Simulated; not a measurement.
# NS+ (singlet): correlated methods under varied settings at distance N1–S2 = 1.734 Å

Aim: run NS+ (singlet) at one geometry under a spread of methods and options, and see what each costs and gives.

The runs use an electronic-structure code, Gaussian basis; the settings change from run to run.

37 further runs of the same task are left out: 8 for a known fault of the program, 28 that didn't finish, 1 set aside as unsound or not needed. Runs told in other sessions of the task aren't counted.

### 1 The geometry

The geometry derives from a PBE0/def2-TZVP stationary point (not a proven minimum). One bond is set to the value named and the two fragments are kept rigid.

2 atoms, charge 1, spin multiplicity 1.

Atoms are counted from 1 here; the program's logs count them from 0.

Bond lengths: N1–S2 1.734 Å.

Coordinates:

```xyz
2

N     0.00000    0.00000    0.00000
S     0.00000    0.00000    1.73400
```

### 2 BCCD on RHF/6-31G

in.yaml reads:

```yaml
crystal:
  periodic: [false, false, false]
  atoms:
    - {symbol: N, position_ang: [0.000000, 0.000000, 0.000000]}
    - {symbol: S, position_ang: [0.000000, 0.000000, 1.734000]}
basis:
  gaussian: {orbitals: 6-31G}
total_charge: 1
magnetization: {spin_polarized: false}
correlation: {method: bccd, electrons: outside_noble_gas}
output: {forces: true}
```

Run with:

```sh
$ dft run in.yaml --threads 1 --pin off --events-out ev --progress --plain --max-ram 2393MiB
```

The log of the run, cut to the lines that bear on the results:

```text
Functional definition: HF
  name "HF"
  cite "Fock, Z. Phys. 61, 126 (1930) doi:10.1007/BF01340294"
  parent pbe
[...]
272 factors; integrals over basis functions are off by at most 1.7e-4 eV
[...]
mean field -12282.65743083 eV, -451.3793350988 hartree, gradient 1.3e-6 eV, S^2 0.000000; 6 other end points of the search recorded, 0 dependent functions left out; unrestricted orbitals would lower it
[...]
determinant -12282.65743083 eV, -451.3793350988 hartree, with singles and doubles -12289.84974540 eV, -451.6436477841 hartree
determinant -12282.63869179 eV, -451.3786464518 hartree, with singles and doubles -12289.85530784 eV, -451.6438521999 hartree
determinant -12282.65743083 eV, -451.3793350988 hartree, with singles and doubles -12289.88846512 eV, -451.6450707076 hartree
determinant -12282.63869179 eV, -451.3786464518 hartree, with singles and doubles -12289.85793770 eV, -451.6439488457 hartree
[...]
unrestricted determinant -12285.91208146 eV, -451.4989413032 hartree, S^2 1.7465
6 core orbitals not correlated: weight in the atoms' cores, before any rotation towards them, 1.000 or more for the frozen orbitals, at most 0.000 for the correlated occupied ones
reference -12282.63869179 eV, -451.3786464518 hartree; 5, 5 occupied and 11, 11 virtual orbitals, 272 factors
second order -8.76171341 eV of doubles, -0.00000000 eV of singles
cycle   1  -7.02701406 eV  change    1.9e-1 eV  update   8.4e-2
[...]
cycle  12  -7.15377389 eV  change   -1.2e-6 eV  update   4.2e-7
WARN: the results are in doubt because among natural orbitals full CI differs from the method by -0.368 eV
[...]
Total energy: -12289.79246568 eV, -451.6415427933 hartree
Atom 0 at     0.000000     0.000000     0.000000 Å, force     0.000000     0.000000     5.306754 eV/Å
Atom 1 at     0.000000     0.000000     1.734000 Å, force    -0.000000    -0.000000    -5.306754 eV/Å
Dipole moment:    -0.000000    -0.000000     0.319661 e Å
In doubt: among natural orbitals full CI differs from the method by -0.368 eV
```

Run time: 0.75 s. Hardware: 1 thread of Arm Neoverse V1, shared host.

From the report: correlation -7.1538 eV; largest double amplitude 0.23. The program marks this result as in doubt; its last lines say why.

### 3 CISD/6-31G

in.yaml reads:

```yaml
crystal:
  periodic: [false, false, false]
  atoms:
    - {symbol: N, position_ang: [0.000000, 0.000000, 0.000000]}
    - {symbol: S, position_ang: [0.000000, 0.000000, 1.734000]}
basis:
  gaussian: {orbitals: 6-31G, fitting: {mean_field: def2-universal-jkfit}}
total_charge: 1
correlation: {active_space: {ras: {orbitals: [5, 0, 11], electrons: 10, max_holes: 2, max_particles: 2}, fixed_orbitals: true}}
```

The command is unchanged.

The log of the run:

```text
Functional definition: HF
  name "HF"
  cite "Fock, Z. Phys. 61, 126 (1930) doi:10.1007/BF01340294"
  parent pbe
  exchange = exact_x
  correlation = 0
205 factors; integrals over basis functions are off by at most 1.9e-3 eV
mean field evaluation 1: about -12279.4269 eV, gradient 3.6e1 eV
mean field evaluation 2: about -12271.9704 eV, gradient 6.2e1 eV
mean field evaluation 4: about -12282.5933 eV, gradient 2.3e0 eV
mean field evaluation 8: about -12282.6380 eV, gradient 1.1e-2 eV
mean field evaluation 16: about -12282.6524 eV, gradient 7.0e-1 eV
mean field evaluation 32: about -12281.9632 eV, gradient 1.1e1 eV
mean field -12282.65679688 eV, -451.3793118016 hartree, gradient 3.3e-6 eV, S^2 0.000000; 3 other end points of the search recorded, 0 dependent functions left out
reference -12282.65679688 eV, -451.3793118016 hartree; 11, 11 occupied and 11, 11 virtual orbitals, 205 factors
state -12288.91988149 eV, -451.6094759158 hartree
Total energy: -12288.91988149 eV, -451.6094759158 hartree
```

Wall time 0.33 s (1 thread of Arm Neoverse V1, shared host).

From the report: 1,206 determinants.

### 4 CCSD(T) on RHF/aug-cc-pVDZ

in.yaml reads:

```yaml
crystal:
  periodic: [false, false, false]
  atoms:
    - {symbol: N, position_ang: [0.000000, 0.000000, 0.000000]}
    - {symbol: S, position_ang: [0.000000, 0.000000, 1.734000]}
basis:
  gaussian: {orbitals: aug-cc-pVDZ}
total_charge: 1
magnetization: {spin_polarized: false}
hamiltonian: {pseudopotentials: {relativity: scalar}}
correlation: {method: ccsd_t, electrons: outside_noble_gas, diis_vectors: 4}
scf: {omitted_lower_state_checks: [cluster_reference]}
```

The command is unchanged.

The log of the run, cut to the lines that bear on the results:

```text
Functional definition: HF
  name "HF"
  cite "Fock, Z. Phys. 61, 126 (1930) doi:10.1007/BF01340294"
  parent pbe
[...]
511 factors; integrals over basis functions are off by at most 8.8e-4 eV
[...]
mean field -12312.21410072 eV, -452.4655226831 hartree, gradient 2.7e-6 eV, S^2 0.000000; 6 other end points of the search recorded, 0 dependent functions left out; unrestricted orbitals would lower it
6 core orbitals not correlated: weight in the atoms' cores, before any rotation towards them, 1.000 or more for the frozen orbitals, at most 0.000 for the correlated occupied ones
reference -12312.21410072 eV, -452.4655226831 hartree; 5, 5 occupied and 39, 39 virtual orbitals, 511 factors
second order -10.66630161 eV of doubles, -0.00000000 eV of singles
cycle   1  -8.42668463 eV  change     2.2e0 eV  update   2.8e-1
[...]
cycle  16  -10.07416565 eV  change    3.4e-6 eV  update   2.1e-6
perturbative correction -0.87904302 eV, -0.0323042353 hartree
WARN: the results are in doubt because among natural orbitals full CI differs from the method by -0.135 eV
Total energy: -12323.16730940 eV, -452.8680456777 hartree
Relativity: scalar
In doubt: among natural orbitals full CI differs from the method by -0.135 eV
Checks for a lower state left out: cluster_reference
```

It took 1.3 s on 1 thread of Arm Neoverse V1, shared host.

From the report: correlation -10.9532 eV; T1 0.061; largest double amplitude 0.20. Mind the lines of doubt at the end of the log.

### 5 CCSDT(Q)/6-31G

in.yaml reads:

```yaml
crystal:
  periodic: [false, false, false]
  atoms:
    - {symbol: N, position_ang: [0.000000, 0.000000, 0.000000]}
    - {symbol: S, position_ang: [0.000000, 0.000000, 1.734000]}
basis:
  gaussian: {orbitals: 6-31G, fitting: {mean_field: def2-universal-jkfit}, point_charges: [{charge: 1.00, position_ang: [3.622, 0.288, -0.743]}]}
total_charge: 1
magnetization: {spin_polarized: true, initial_magnetization: 0}
hamiltonian: {xc: {name: PBE0}}
correlation: {method: ccsdt_q, electrons: outside_noble_gas, diis_vectors: 2}
accuracy: high
scf: {lower_state_search: off}
```

Same command.

The log of the run, cut to the lines that bear on the results:

```text
Functional definition: PBE0
  name "PBE0"
  cite "Adamo & Barone, J. Chem. Phys. 110, 6158 (1999) doi:10.1063/1.478522"
  cite "Perdew, Burke & Ernzerhof, Phys. Rev. Lett. 77, 3865 (1996) doi:10.1103/PhysRevLett.77.3865"
  parent pbe
[...]
205 factors; integrals over basis functions are off by at most 1.9e-3 eV
[...]
mean field -12301.11602618 eV, -452.0576759663 hartree, gradient 1.3e-8 eV, S^2 0.000000; 0 other end points of the search recorded, 0 dependent functions left out
6 core orbitals not correlated: weight in the atoms' cores, before any rotation towards them, 1.000 or more for the frozen orbitals, at most 0.000 for the correlated occupied ones
reference -12278.93954043 eV, -451.2427051467 hartree; 5, 5 occupied and 11, 11 virtual orbitals, 205 factors
second order -9.84750696 eV of doubles, -0.26764728 eV of singles
cycle   1  -5.90503118 eV  change     3.3e0 eV  update   2.7e-1
[...]
cycle  43  -7.99050296 eV  change   3.1e-10 eV  update  1.2e-10
perturbative correction -0.25513362 eV, -0.0093759878 hartree
WARN: these amplitudes may be one of several solutions (largest doubles amplitude 0.24, level shift 1.62 eV)
Total energy: -12287.18517702 eV, -451.5457267021 hartree
Checks for a lower state left out: stability, starts, cluster_reference, orbital_swaps, neighbouring_geometries, increment
```

Wall time 2.4 s (1 thread of Arm Neoverse V1, shared host).

From the report: ⟨S²⟩ of the determinant 0.000 (pure singlet: 0.00); correlation -8.2456 eV; T1 0.010; largest double amplitude 0.24. The orbitals are Kohn-Sham ones, so correlation energy and T1 don't compare with those on Hartree-Fock orbitals. The report flags that the cluster equations may have other roots.

### 6 CCSDT(Q)/B on UHF/def2-SVP

in.yaml reads:

```yaml
crystal:
  periodic: [false, false, false]
  atoms:
    - {symbol: N, position_ang: [0.000000, 0.000000, 0.000000]}
    - {symbol: S, position_ang: [0.000000, 0.000000, 1.734000]}
basis:
  gaussian: {orbitals: def2-SVP}
total_charge: 1
magnetization: {spin_polarized: true, initial_magnetization: 0}
correlation: {method: ccsdt_q_b, electrons: outside_noble_gas, diis_vectors: 1}
```

Same command.

The log of the run, cut to the lines that bear on the results:

```text
Functional definition: HF
  name "HF"
  cite "Fock, Z. Phys. 61, 126 (1930) doi:10.1007/BF01340294"
  parent pbe
[...]
518 factors; integrals over basis functions are off by at most 8.4e-8 eV
[...]
mean field -12282.89646576 eV, -451.3881194705 hartree, gradient 3.0e-6 eV, S^2 1.656216; 8 other end points of the search recorded, 0 dependent functions left out
determinant -12282.89646576 eV, -451.3881194705 hartree, with singles and doubles -12289.75738934 eV, -451.6402537615 hartree
determinant -12281.64606622 eV, -451.3421681349 hartree, with singles and doubles -12289.82658592 eV, -451.6427966888 hartree
determinant -12279.41456308 eV, -451.2601619071 hartree, with singles and doubles -12284.89084010 eV, -451.4614113757 hartree
determinant -12282.89646576 eV, -451.3881194705 hartree, with singles and doubles -12289.86305289 eV, -451.6441368253 hartree
[...]
determinant -12279.92542240 eV, -451.2789356407 hartree, with singles and doubles -12289.79174105 eV, -451.6415161636 hartree
determinant -12279.92542240 eV, -451.2789356407 hartree, with singles and doubles -12289.78398700 eV, -451.6412312073 hartree
6 core orbitals not correlated: weight in the atoms' cores, before any rotation towards them, 1.000 or more for the frozen orbitals, at most 0.000 for the correlated occupied ones
reference -12282.89646576 eV, -451.3881194705 hartree; 5, 5 occupied and 21, 21 virtual orbitals, 518 factors
second order -5.25860531 eV of doubles, -0.00000000 eV of singles
cycle   1  -5.85058559 eV  change   -5.9e-1 eV  update   1.2e-1
[...]
cycle   9  -7.67394142 eV  change    1.7e-8 eV  update   5.6e-8
perturbative correction -0.12642268 eV, -0.0046459478 hartree
WARN: the results are in doubt because among natural orbitals full CI differs from the method by -0.144 eV
Total energy: -12290.69682986 eV, -451.6747775640 hartree
In doubt: among natural orbitals full CI differs from the method by -0.144 eV
```

Wall time 40 s (1 thread of Arm Neoverse V1, shared host); peak memory 0.47 GiB.

From the report: ⟨S²⟩ of the determinant 1.656 (pure singlet: 0.00); correlation -7.8004 eV; T1 0.144; largest double amplitude 0.31. The determinant of CCSDT(Q)/B (⟨S²⟩ 1.66) is far from a pure spin state, so its energy mixes those of several spin states; high orders of coupled cluster remove much of that, low ones don't. Mind the lines of doubt at the end of the log.

### 7 All runs side by side

Where basis and cores are those of an earlier FCI/6-31G run (-12290.4981 eV), and the records show the same count of frozen orbitals and kind of state, the miss against it is given; a blank cell means that this couldn't be shown. † marks a result that the program doubts.

```tsv
level	correlated	functions	energy (eV)	from FCI (meV)	time
BCCD on RHF/6-31G †	outside noble gas	22	-12289.7925	705.6	0.75 s
CISD/6-31G	outside noble gas	22	-12288.9199	1578.2	0.33 s
CCSD(T) on RHF/aug-cc-pVDZ (relativity set) †	outside noble gas	50	-12323.1673		1.3 s
CCSDT(Q)/6-31G (beside a point charge, on PBE0 orbitals) †	outside noble gas	22	-12287.1852		2.4 s
CCSDT(Q)/B on UHF/def2-SVP †	outside noble gas	32	-12290.6968		40 s
```

### 8 Summary of results

| quantity | value |
| --- | --- |
| runs | 5 |
| quickest | CISD/6-31G, 0.33 s |
| slowest | CCSDT(Q)/B on UHF/def2-SVP †, 40 s |

Total energies in different bases, with other cores or another treatment of relativity can't be set against each other. CCSDT(Q)/B on UHF/def2-SVP † took 121 times as long as CISD/6-31G; the jobs differ in more than the method. Among the correlated runs with a miss given, it spans +706 to +1578 meV.
